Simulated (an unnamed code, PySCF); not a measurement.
## Ladder of methods for the bulk modulus of zinc-blende BP

Reference value: 176 GPa (measured, 0 K, zero-point effect removed, our sources range from 168 to 176; as tabulated in Goldzak et al. (2022), arXiv:2208.04865).

```
level (code)            value (GPa)  cell (Å³/atom)
----------------------  -----------  --------------
PBE (unnamed code)                    162           11.76
PBEsol-D3(BJ) (unnamed code)          176           11.30
r²SCAN-D4 (unnamed code)              [?]           11.55
r²SCAN0 (unnamed code)                178           11.53
Hartree–Fock (unnamed code)           175           12.04
MP2 (PySCF)                     [?]           11.29
CCSD(T) (PySCF)             174 ± 5           11.50
```

Q: Fill in the missing entries.

A: 
- r²SCAN-D4 (unnamed code), value (GPa): 172
- MP2 (PySCF), value (GPa): 184 ± 6

Errors against the reference: PBE -8.0 %, PBEsol-D3(BJ) 0.0 %, r²SCAN-D4 -2.3 %, r²SCAN0 +1.1 %, Hartree–Fock -0.6 %, MP2 +4.5 %, CCSD(T) -1.1 %.

Any of these levels can be the nearest once the reference is moved by up to 4.8 % (a margin picked here for doubts on the reference and the settings) and values within 1.7 % count as equal. Within 15 %: PBE, PBEsol-D3(BJ), r²SCAN-D4, r²SCAN0, Hartree–Fock, MP2, CCSD(T).

A ± on a computed value is a rough bar: the spread of its extrapolation, a floor set from checks against published values, or a statistical error. Each level is taken at its own relaxed cell. Cutoffs and k meshes differ between the levels. The unnamed code's density-functional and Hartree–Fock values are scalar-relativistic unless marked +SOC, with PAW data made under PBE.

Differences are worked out from the printed values.
